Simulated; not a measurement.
# AlH₃+ (quartet): correlated methods under varied settings

What do other methods and options give for AlH₃+ (quartet) at this geometry, and how long do they take?

The runs use an electronic-structure code, Gaussian basis; the settings change from run to run.

28 further runs of the same task are left out: 6 for a known fault of the program, 8 that didn't finish, 14 set aside as unsound or not needed.

**1. The geometry**

The geometry is a PBE0/def2-TZVP stationary point (not a proven minimum) of the parent state, kept for this charge and spin.

4 atoms, charge 1, spin multiplicity 4.

Atoms are counted from 1 here; the program's logs count them from 0.

Bond lengths: Al1–H2 1.590 Å, Al1–H3 1.843 Å, Al1–H4 1.843 Å, H3–H4 0.841 Å. Angles: H2–Al1–H3 101.8°, H2–Al1–H4 101.8°, H3–Al1–H4 26.4°, Al1–H3–H4 76.8°, Al1–H4–H3 76.8°.

**2. CASCI(5,5)/6-31++G****

Input file in.yaml:

```yaml
crystal:
  periodic: [false, false, false]
  atoms:
    - {symbol: Al, position_ang: [0.000000, 0.074413, -0.095633]}
    - {symbol: H, position_ang: [0.000000, -1.372409, -0.753982]}
    - {symbol: H, position_ang: [0.420650, -0.309773, 1.656991]}
    - {symbol: H, position_ang: [-0.420650, -0.309773, 1.656991]}
basis:
  gaussian: {orbitals: "6-31++G**"}
total_charge: 1
magnetization: {spin_polarized: false, initial_magnetization: 3}
correlation: {active_space: {window: {electrons: 5, orbitals: 5}, fixed_orbitals: true}}
scf: {lower_state_search: off}
output: {forces: true}
```

Command:

```sh
dft run in.yaml --threads 1 --pin off --events-out ev --progress --plain --max-ram 2393MiB
```

The log of the run:

```text
Functional definition: HF
  name "HF"
  cite "Fock, Z. Phys. 61, 126 (1930) doi:10.1007/BF01340294"
  parent pbe
  exchange = exact_x
  correlation = 0
these checks for a lower state are left out or cut short: starts, cluster_reference, orbital_swaps, neighbouring_geometries, increment
351 factors; integrals over basis functions are off by at most 1.3e-3 eV
mean field evaluation 1: about -6614.0055 eV, gradient 8.8e0 eV
mean field evaluation 2: about -6614.0109 eV, gradient 8.8e0 eV
mean field evaluation 4: about -6615.8364 eV, gradient 1.7e0 eV
mean field evaluation 8: about -6615.8897 eV, gradient 8.9e-4 eV
mean field -6615.88966281 eV, -243.1294606972 hartree, gradient 2.8e-6 eV, S^2 3.750000; 0 other end points of the search recorded, 0 dependent functions left out
reference -6615.88966281 eV, -243.1294606972 hartree; 9, 6 occupied and 32, 35 virtual orbitals, 351 factors
state -6615.90810089 eV, -243.1301382843 hartree
the calculation of the forces begins
Total energy: -6615.90810089 eV, -243.1301382843 hartree
Atom 0 at     0.000000     0.074413    -0.095633 Å, force    -0.000000     4.055617     1.363745 eV/Å
Atom 1 at     0.000000    -1.372409    -0.753982 Å, force     0.000000    -3.690194    -1.190486 eV/Å
Atom 2 at     0.420650    -0.309773     1.656991 Å, force    -1.030250    -0.182712    -0.086629 eV/Å
Atom 3 at    -0.420650    -0.309773     1.656991 Å, force     1.030250    -0.182712    -0.086629 eV/Å
Dipole moment:    -0.000000    -0.479871     0.020222 e Å
Checks for a lower state left out: starts, cluster_reference, orbital_swaps, neighbouring_geometries, increment
```

Wall time 0.27 s (1 thread of Arm Neoverse V2, shared host).

From the report: 17 determinants; active occupations 2.00, 1.00, 1.00, 1.00, 0.00.

**3. BCCD on UHF/STO-3G**

Input file in.yaml:

```yaml
crystal:
  periodic: [false, false, false]
  atoms:
    - {symbol: Al, position_ang: [0.000000, 0.074413, -0.095633]}
    - {symbol: H, position_ang: [0.000000, -1.372409, -0.753982]}
    - {symbol: H, position_ang: [0.420650, -0.309773, 1.656991]}
    - {symbol: H, position_ang: [-0.420650, -0.309773, 1.656991]}
basis:
  gaussian: {orbitals: STO-3G}
total_charge: 1
magnetization: {spin_polarized: true, initial_magnetization: 3}
correlation: {method: bccd, electrons: outside_noble_gas, diis_vectors: 2}
```

Same command.

The log of the run (excerpt; [...] marks lines left out):

```text
Functional definition: HF
  name "HF"
  cite "Fock, Z. Phys. 61, 126 (1930) doi:10.1007/BF01340294"
  parent pbe
[...]
129 factors; integrals over basis functions are off by at most 5.9e-5 eV
[...]
mean field -6536.68999635 eV, -240.2189266384 hartree, gradient 8.4e-6 eV, S^2 3.750135; 0 other end points of the search recorded, 0 dependent functions left out
5 core orbitals not correlated: weight in the atoms' cores, before any rotation towards them, 1.000 or more for the frozen orbitals, at most 0.000 for the correlated occupied ones
reference -6536.68999635 eV, -240.2189266384 hartree; 4, 1 occupied and 3, 6 virtual orbitals, 129 factors
second order -0.46245231 eV of doubles, -0.00000000 eV of singles
cycle   1  -0.62579451 eV  change   -1.6e-1 eV  update   3.5e-2
[...]
cycle  11  -0.74268955 eV  change    7.2e-7 eV  update   5.1e-6
Total energy: -6537.43268590 eV, -240.2462199758 hartree
```

Run time: 0.15 s. Hardware: 1 thread of Arm Neoverse V2, shared host.

From the report: ⟨S²⟩ of the determinant 3.750 (pure quartet: 3.75); correlation -0.7427 eV; largest double amplitude 0.07.

**4. CASSCF(5,7)/def2-SVP**

Edit in.yaml of step 3 so:

```diff
@@ -8,5 +8,6 @@
 basis:
-  gaussian: {orbitals: STO-3G}
+  gaussian: {orbitals: def2-SVP}
 total_charge: 1
-magnetization: {spin_polarized: true, initial_magnetization: 3}
-correlation: {method: bccd, electrons: outside_noble_gas, diis_vectors: 2}
+magnetization: {spin_polarized: false, initial_magnetization: 3}
+correlation: {active_space: {window: {electrons: 5, orbitals: 7}}}
+scf: {lower_state_search: off}
```

Launched as before.

The log of the run:

```text
Functional definition: HF
  name "HF"
  cite "Fock, Z. Phys. 61, 126 (1930) doi:10.1007/BF01340294"
  parent pbe
  exchange = exact_x
  correlation = 0
these checks for a lower state are left out or cut short: stability, starts, cluster_reference, orbital_swaps, neighbouring_geometries, increment
315 factors; integrals over basis functions are off by at most 1.1e-3 eV
mean field evaluation 1: about -6612.3579 eV, gradient 8.9e0 eV
mean field evaluation 2: about -6612.3626 eV, gradient 8.9e0 eV
mean field evaluation 4: about -6614.0866 eV, gradient 1.5e0 eV
mean field evaluation 8: about -6614.1270 eV, gradient 7.2e-4 eV
mean field -6614.12701716 eV, -243.0646846644 hartree, gradient 2.0e-6 eV, S^2 3.750000; 0 other end points of the search recorded, 0 dependent functions left out
reference -6614.12701716 eV, -243.0646846644 hartree; 9, 6 occupied and 24, 27 virtual orbitals, 315 factors
state -6614.99919395 eV, -243.0967365700 hartree
Total energy: -6614.99919395 eV, -243.0967365700 hartree
Checks for a lower state left out: stability, starts, cluster_reference, orbital_swaps, neighbouring_geometries, increment
```

Wall time 0.27 s (1 thread of Arm Neoverse V2, shared host).

From the report: 245 determinants; active occupations 1.96, 1.00, 1.00, 1.00, 0.02, 0.01, 0.00.

**5. CASSCF(5,6)/def2-SVP**

Edit in.yaml of step 4 so:

```diff
@@ -11,3 +11,2 @@
 magnetization: {spin_polarized: false, initial_magnetization: 3}
-correlation: {active_space: {window: {electrons: 5, orbitals: 7}}}
-scf: {lower_state_search: off}
+correlation: {active_space: {window: {electrons: 5, orbitals: 6}}}
```

Launched as before.

The log of the run:

```text
Functional definition: HF
  name "HF"
  cite "Fock, Z. Phys. 61, 126 (1930) doi:10.1007/BF01340294"
  parent pbe
  exchange = exact_x
  correlation = 0
315 factors; integrals over basis functions are off by at most 1.1e-3 eV
mean field evaluation 1: about -6612.3579 eV, gradient 8.9e0 eV
mean field evaluation 2: about -6612.3626 eV, gradient 8.9e0 eV
mean field evaluation 4: about -6614.0866 eV, gradient 1.5e0 eV
mean field evaluation 8: about -6614.1270 eV, gradient 7.2e-4 eV
mean field -6614.12701716 eV, -243.0646846644 hartree, gradient 2.0e-6 eV, S^2 3.750000; 0 other end points of the search recorded, 0 dependent functions left out
reference -6614.12701716 eV, -243.0646846644 hartree; 9, 6 occupied and 24, 27 virtual orbitals, 315 factors
state -6614.87221545 eV, -243.0920701965 hartree
Total energy: -6614.87221545 eV, -243.0920701965 hartree
```

Run time: 0.33 s. Hardware: 1 thread of Arm Neoverse V2, shared host.

From the report: 90 determinants; active occupations 1.97, 1.00, 1.00, 1.00, 0.02, 0.01.

**6. CCSD(T) on UHF/def2-mTZVP**

Edit in.yaml of step 5 so:

```diff
@@ -8,5 +8,5 @@
 basis:
-  gaussian: {orbitals: def2-SVP}
+  gaussian: {orbitals: def2-mTZVP}
 total_charge: 1
-magnetization: {spin_polarized: false, initial_magnetization: 3}
-correlation: {active_space: {window: {electrons: 5, orbitals: 6}}}
+magnetization: {spin_polarized: true, initial_magnetization: 3}
+correlation: {method: ccsd_t, electrons: outside_noble_gas}
```

The command is unchanged.

The log of the run (excerpt; [...] marks lines left out):

```text
Functional definition: HF
  name "HF"
  cite "Fock, Z. Phys. 61, 126 (1930) doi:10.1007/BF01340294"
  parent pbe
[...]
303 factors; integrals over basis functions are off by at most 1.1e-3 eV
[...]
mean field -6616.03761225 eV, -243.1348977388 hartree, gradient 9.4e-6 eV, S^2 3.750561; 1 other end points of the search recorded, 0 dependent functions left out
determinant -6616.03761225 eV, -243.1348977388 hartree, with singles and doubles -6617.10089338 eV, -243.1739725996 hartree
determinant -6612.94889741 eV, -243.0213895620 hartree, with singles and doubles -6614.03003410 eV, -243.0611206025 hartree
5 core orbitals not correlated: weight in the atoms' cores, before any rotation towards them, 1.000 or more for the frozen orbitals, at most 0.000 for the correlated occupied ones
reference -6616.03761225 eV, -243.1348977388 hartree; 4, 1 occupied and 22, 25 virtual orbitals, 303 factors
second order -0.75725566 eV of doubles, -0.00000000 eV of singles
cycle   1  -1.06117795 eV  change   -5.5e-2 eV  update   1.4e-2
[...]
cycle   9  -1.07478206 eV  change    1.3e-6 eV  update   5.6e-6
perturbative correction -0.01415157 eV, -0.0005200606 hartree
Total energy: -6617.12654588 eV, -243.1749153115 hartree
```

It took 0.39 s on 1 thread of Arm Neoverse V2, shared host.

From the report: ⟨S²⟩ of the determinant 3.751 (pure quartet: 3.75); correlation -1.0889 eV; T1 0.017; largest double amplitude 0.05.

**7. CCSDT/aug-cc-pVDZ**

Edit in.yaml of step 6 so:

```diff
@@ -8,5 +8,6 @@
 basis:
-  gaussian: {orbitals: def2-mTZVP}
+  gaussian: {orbitals: aug-cc-pVDZ}
 total_charge: 1
 magnetization: {spin_polarized: true, initial_magnetization: 3}
-correlation: {method: ccsd_t, electrons: outside_noble_gas}
+hamiltonian: {xc: {name: PBE}}
+correlation: {method: ccsdt, electrons: outside_noble_gas, diis_vectors: 12}
```

Same command.

The log of the run (excerpt; [...] marks lines left out):

```text
Functional definition: PBE
  name "PBE"
  cite "Perdew, Burke & Ernzerhof, Phys. Rev. Lett. 77, 3865 (1996) doi:10.1103/PhysRevLett.77.3865"
  parent pbe
[...]
912 factors; integrals over basis functions are off by at most 2.4e-7 eV
[...]
mean field -6626.18694243 eV, -243.5078787436 hartree, gradient 4.6e-6 eV, S^2 3.750646; 0 other end points of the search recorded, 0 dependent functions left out
5 core orbitals not correlated: weight in the atoms' cores, before any rotation towards them, 1.000 or more for the frozen orbitals, at most 0.000 for the correlated occupied ones
reference -6616.03578076 eV, -243.1348304327 hartree; 4, 1 occupied and 45, 48 virtual orbitals, 912 factors
second order -1.26016567 eV of doubles, -0.15290834 eV of singles
cycle   1  -1.66959524 eV  change   -2.5e-1 eV  update   4.4e-2
[...]
cycle  14  -1.81781391 eV  change   -9.3e-8 eV  update   4.6e-7
Total energy: -6617.85359467 eV, -243.2016338617 hartree
```

Run time: 8 s. Hardware: 1 thread of Arm Neoverse V2, shared host; peak memory 0.25 GiB.

From the report: ⟨S²⟩ of the determinant 3.751 (pure quartet: 3.75); correlation -1.8178 eV; T1 0.030; largest double amplitude 0.05. The orbitals are Kohn-Sham ones, so correlation energy and T1 don't compare with those on Hartree-Fock orbitals.

**8. All runs side by side**

```
                              level         correlated  functions  energy (eV)    time
               CASCI(5,5)/6-31++G**                            41   -6615.9081  0.27 s
                 BCCD on UHF/STO-3G  outside noble gas         12   -6537.4327  0.15 s
               CASSCF(5,7)/def2-SVP                            33   -6614.9992  0.27 s
               CASSCF(5,6)/def2-SVP                            33   -6614.8722  0.33 s
          CCSD(T) on UHF/def2-mTZVP  outside noble gas         31   -6617.1265  0.39 s
CCSDT/aug-cc-pVDZ (on PBE orbitals)  outside noble gas         54   -6617.8536     8 s
```

**9. Results**

| quantity | value |
| --- | --- |
| runs | 6 |
| quickest | BCCD on UHF/STO-3G, 0.15 s |
| slowest | CCSDT/aug-cc-pVDZ (on PBE orbitals), 8 s |

In words: Total energies in different bases, with other cores or another treatment of relativity can't be set against each other. CCSDT/aug-cc-pVDZ (on PBE orbitals) took 54 times as long as BCCD on UHF/STO-3G; the jobs differ in more than the method.
